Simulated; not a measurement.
# AlH₃ (singlet): one geometry, many settings

Aim: run AlH₃ (singlet) at one geometry under a spread of methods and options, and see what each costs and gives.

Computed with an electronic-structure code, Gaussian basis. Level: the settings change from run to run.

28 further runs of the same task are left out: 6 for a known fault of the program, 8 that didn't finish, 14 set aside as unsound or not needed.

## Step 1: The geometry

The geometry is a PBE0/def2-TZVP stationary point (not a proven minimum) of the parent state, kept for this charge and spin.

4 atoms, charge 0, spin multiplicity 1.

Atoms are counted from 1 here; the program's logs count them from 0.

Bond lengths: Al1–H2 1.590 Å, Al1–H3 1.843 Å, Al1–H4 1.843 Å, H3–H4 0.841 Å. Angles: H2–Al1–H3 101.8°, H2–Al1–H4 101.8°, H3–Al1–H4 26.4°, Al1–H3–H4 76.8°, Al1–H4–H3 76.8°.

## Step 2: CISD/STO-3G

File in.yaml:

```yaml
crystal:
  periodic: [false, false, false]
  atoms:
    - {symbol: Al, position_ang: [0.000000, 0.074413, -0.095633]}
    - {symbol: H, position_ang: [0.000000, -1.372409, -0.753982]}
    - {symbol: H, position_ang: [0.420650, -0.309773, 1.656991]}
    - {symbol: H, position_ang: [-0.420650, -0.309773, 1.656991]}
basis:
  gaussian: {orbitals: STO-3G}
correlation: {active_space: {ras: {orbitals: [3, 0, 4], electrons: 6, max_holes: 2, max_particles: 2}, fixed_orbitals: true}}
scf: {lower_state_search: light}
```

Command:

```sh
> dft run in.yaml --threads 1 --pin off --events-out ev --progress --plain --max-ram 2393MiB
```

What it wrote:

```text
Functional definition: HF
  name "HF"
  cite "Fock, Z. Phys. 61, 126 (1930) doi:10.1007/BF01340294"
  parent pbe
  exchange = exact_x
  correlation = 0
129 factors; integrals over basis functions are off by at most 5.9e-5 eV
mean field evaluation 1: about -6544.5284 eV, gradient 9.7e0 eV
mean field evaluation 2: about -6544.5343 eV, gradient 9.7e0 eV
mean field evaluation 4: about -6545.1346 eV, gradient 2.1e-1 eV
mean field evaluation 8: about -6545.1340 eV, gradient 2.2e-5 eV
mean field -6545.13402131 eV, -240.5292388318 hartree, gradient 2.3e-6 eV, S^2 0.000000; 0 other end points of the search recorded, 0 dependent functions left out
reference -6545.13402131 eV, -240.5292388318 hartree; 8, 8 occupied and 4, 4 virtual orbitals, 129 factors
state -6546.89026424 eV, -240.5937795691 hartree
Total energy: -6546.89026424 eV, -240.5937795691 hartree
```

Wall time 0.06 s (1 thread of Arm Neoverse V2, shared host).

From the report: 97 determinants.

## Step 3: CASCI(4,5)/6-31G

Edit in.yaml of step 2 so:

```diff
@@ -8,4 +8,3 @@
 basis:
-  gaussian: {orbitals: STO-3G}
-correlation: {active_space: {ras: {orbitals: [3, 0, 4], electrons: 6, max_holes: 2, max_particles: 2}, fixed_orbitals: true}}
-scf: {lower_state_search: light}
+  gaussian: {orbitals: 6-31G}
+correlation: {active_space: {window: {electrons: 4, orbitals: 5}, fixed_orbitals: true}}
```

Launched as before.

What it wrote:

```text
Functional definition: HF
  name "HF"
  cite "Fock, Z. Phys. 61, 126 (1930) doi:10.1007/BF01340294"
  parent pbe
  exchange = exact_x
  correlation = 0
234 factors; integrals over basis functions are off by at most 9.3e-4 eV
mean field evaluation 1: about -6624.9722 eV, gradient 9.6e0 eV
mean field evaluation 2: about -6624.9732 eV, gradient 9.5e0 eV
mean field evaluation 4: about -6625.4837 eV, gradient 3.2e-1 eV
mean field evaluation 8: about -6625.4843 eV, gradient 3.0e-4 eV
mean field -6625.48428255 eV, -243.4820564692 hartree, gradient 3.8e-6 eV, S^2 0.000000; 0 other end points of the search recorded, 0 dependent functions left out
reference -6625.48428255 eV, -243.4820564692 hartree; 8, 8 occupied and 11, 11 virtual orbitals, 234 factors
state -6625.70391309 eV, -243.4901277426 hartree
Total energy: -6625.70391309 eV, -243.4901277426 hartree
```

Wall time 0.09 s (1 thread of Arm Neoverse V2, shared host).

From the report: 52 determinants; active occupations 2.00, 1.95, 0.04, 0.01, 0.00.

## Step 4: BCCD on RHF/def2-SVP

Edit in.yaml of step 3 so:

```diff
@@ -8,3 +8,4 @@
 basis:
-  gaussian: {orbitals: 6-31G}
-correlation: {active_space: {window: {electrons: 4, orbitals: 5}, fixed_orbitals: true}}
+  gaussian: {orbitals: def2-SVP}
+magnetization: {spin_polarized: false}
+correlation: {method: bccd, electrons: outside_noble_gas, diis_vectors: 4}
```

The command is unchanged.

What it wrote, shortened:

```text
Functional definition: HF
  name "HF"
  cite "Fock, Z. Phys. 61, 126 (1930) doi:10.1007/BF01340294"
  parent pbe
[...]
315 factors; integrals over basis functions are off by at most 1.1e-3 eV
[...]
mean field -6624.52181775 eV, -243.4466865401 hartree, gradient 1.3e-6 eV, S^2 0.000000; 1 other end points of the search recorded, 0 dependent functions left out; unrestricted orbitals would lower it
[...]
determinant -6624.52181775 eV, -243.4466865401 hartree, with singles and doubles -6627.54743149 eV, -243.5578757942 hartree
determinant -6621.03880370 eV, -243.3186881347 hartree, with singles and doubles -6624.05965700 eV, -243.4297024457 hartree
5 core orbitals not correlated: weight in the atoms' cores, before any rotation towards them, 1.000 or more for the frozen orbitals, at most 0.000 for the correlated occupied ones
reference -6624.52181775 eV, -243.4466865401 hartree; 3, 3 occupied and 25, 25 virtual orbitals, 315 factors
second order -2.23379207 eV of doubles, -0.00000000 eV of singles
cycle   1  -3.02539929 eV  change    2.1e-4 eV  update   2.8e-3
[...]
cycle   8  -3.02403705 eV  change   -4.2e-6 eV  update   2.6e-6
Total energy: -6627.54585480 eV, -243.5578178519 hartree
```

Wall time 0.3 s (1 thread of Arm Neoverse V2, shared host).

From the report: correlation -3.0240 eV; largest double amplitude 0.14.

## Step 5: CCSDT on RHF/def2-SVP

Edit in.yaml of step 4 so:

```diff
@@ -10,2 +10,4 @@
 magnetization: {spin_polarized: false}
-correlation: {method: bccd, electrons: outside_noble_gas, diis_vectors: 4}
+correlation: {method: ccsdt, electrons: outside_noble_gas}
+accuracy: high
+output: {forces: true}
```

Same command.

What it wrote, shortened:

```text
Functional definition: HF
  name "HF"
  cite "Fock, Z. Phys. 61, 126 (1930) doi:10.1007/BF01340294"
  parent pbe
[...]
640 factors; integrals over basis functions are off by at most 3.7e-9 eV
[...]
mean field -6624.52182917 eV, -243.4466869597 hartree, gradient 6.4e-8 eV, S^2 0.000000; 1 other end points of the search recorded, 0 dependent functions left out; unrestricted orbitals would lower it
[...]
determinant -6624.52182917 eV, -243.4466869597 hartree, with singles and doubles -6627.54745485 eV, -243.5578766526 hartree
determinant -6621.03879603 eV, -243.3186878526 hartree, with singles and doubles -6624.05966041 eV, -243.4297025711 hartree
5 core orbitals not correlated: weight in the atoms' cores, before any rotation towards them, 1.000 or more for the frozen orbitals, at most 0.000 for the correlated occupied ones
reference -6624.52182917 eV, -243.4466869597 hartree; 3, 3 occupied and 25, 25 virtual orbitals, 640 factors
second order -2.23382007 eV of doubles, -0.00000000 eV of singles
cycle   1  -2.74827023 eV  change   -5.1e-1 eV  update   7.2e-2
[...]
cycle  25  -3.08650856 eV  change  -2.9e-10 eV  update  4.6e-10
[...]
Total energy: -6627.60833773 eV, -243.5601140571 hartree
Atom 0 at     0.000000     0.074413    -0.095633 Å, force    -0.000000     2.143397    -2.991235 eV/Å
Atom 1 at     0.000000    -1.372409    -0.753982 Å, force     0.000000    -0.855688     0.512252 eV/Å
Atom 2 at     0.420650    -0.309773     1.656991 Å, force    -2.361915    -0.643854     1.239492 eV/Å
Atom 3 at    -0.420650    -0.309773     1.656991 Å, force     2.361915    -0.643854     1.239492 eV/Å
Dipole moment:     0.000000    -0.310337     0.621404 e Å
```

Run time: 3.9 s. Hardware: 1 thread of Arm Neoverse V2, shared host.

From the report: correlation -3.0865 eV; T1 0.016; largest double amplitude 0.16.

## Step 6: NEVPT4(SD)(6,6)/6-31G*

Edit in.yaml of step 5 so:

```diff
@@ -8,6 +8,4 @@
 basis:
-  gaussian: {orbitals: def2-SVP}
-magnetization: {spin_polarized: false}
-correlation: {method: ccsdt, electrons: outside_noble_gas}
+  gaussian: {orbitals: "6-31G*"}
+correlation: {method: fic_nevpt4_sd, electrons: valence, active_space: {window: {electrons: 6, orbitals: 6}, states: [{multiplicity: 1, weights: [1, 1, 1, 0.5]}, {multiplicity: 3, weights: [1]}], root: 1}}
 accuracy: high
-output: {forces: true}
```

Launched as before.

What it wrote, shortened:

```text
Functional definition: HF
  name "HF"
  cite "Fock, Z. Phys. 61, 126 (1930) doi:10.1007/BF01340294"
  parent pbe
[...]
472 factors; integrals over basis functions are off by at most 3.0e-9 eV
[...]
mean field -6626.03020267 eV, -243.5021186636 hartree, gradient 5.2e-8 eV, S^2 0.000000; 0 other end points of the search recorded, 0 dependent functions left out; unrestricted orbitals would lower it
reference -6626.03020267 eV, -243.5021186636 hartree; 8, 8 occupied and 17, 17 virtual orbitals, 472 factors
state -6626.93590170 eV, -243.5354024892 hartree
state -6625.43197940 eV, -243.4801343637 hartree
state -6623.40342680 eV, -243.4055864308 hartree
state -6621.73465276 eV, -243.3442601159 hartree
state -6626.93590170 eV, -243.5354024892 hartree; corrected -6628.48420884 eV, -243.5923017271 hartree
state -6625.43197940 eV, -243.4801343637 hartree; corrected -6627.17696924 eV, -243.5442615578 hartree
[...]
state -6623.30443572 eV, -243.4019485757 hartree; corrected -6625.09037090 eV, -243.4675804832 hartree
state -6621.80141999 eV, -243.3467137665 hartree; corrected -6623.72170130 eV, -243.4172828028 hartree
state -6626.78960623 eV, -243.5300262295 hartree
state -6626.78960623 eV, -243.5300262295 hartree; corrected -6628.22220498 eV, -243.5826732625 hartree
state -6626.64472245 eV, -243.5247018489 hartree; corrected -6628.48437358 eV, -243.5923077809 hartree
state -6625.42186170 eV, -243.4797625454 hartree; corrected -6627.21246488 eV, -243.5455659984 hartree
state -6623.30443572 eV, -243.4019485757 hartree; corrected -6625.09037090 eV, -243.4675804832 hartree
state -6621.80141999 eV, -243.3467137665 hartree; corrected -6623.72170130 eV, -243.4172828028 hartree
state -6626.78960623 eV, -243.5300262295 hartree; corrected -6628.22220498 eV, -243.5826732625 hartree
WARN: the results are in doubt because another end's mean lies 0.117 eV lower, and its corrected mean 0.015 eV higher
Total energy: -6627.21246488 eV, -243.5455659984 hartree
In doubt: another end's mean lies 0.117 eV lower, and its corrected mean 0.015 eV higher
```

Run time: 2.3 s. Hardware: 1 thread of Arm Neoverse V2, shared host.

From the report: 200 determinants; active occupations (of the averaged states) 2.00, 1.95, 1.02, 0.86, 0.14, 0.03. The program marks this result as in doubt; its last lines say why.

## Step 7: All runs side by side

 † marks a result that the program doubts.

| level | correlated | functions | energy (eV) | time |
| --- | --- | --- | --- | --- |
| CISD/STO-3G | valence | 12 | -6546.8903 | 0.06 s |
| CASCI(4,5)/6-31G |  | 19 | -6625.7039 | 0.09 s |
| BCCD on RHF/def2-SVP | outside noble gas | 33 | -6627.5459 | 0.3 s |
| CCSDT on RHF/def2-SVP | outside noble gas | 33 | -6627.6083 | 3.9 s |
| NEVPT4(SD)(6,6)/6-31G* (excited root 1 of an average) † | valence | 25 | -6627.2125 | 2.3 s |

## Step 8: Summary of results

```
quantity                         value
    runs                             5
quickest           CISD/STO-3G, 0.06 s
 slowest  CCSDT on RHF/def2-SVP, 3.9 s
```

**Reading.** Total energies in different bases, with other cores or another treatment of relativity can't be set against each other. CCSDT on RHF/def2-SVP took 66 times as long as CISD/STO-3G; the jobs differ in more than the method.
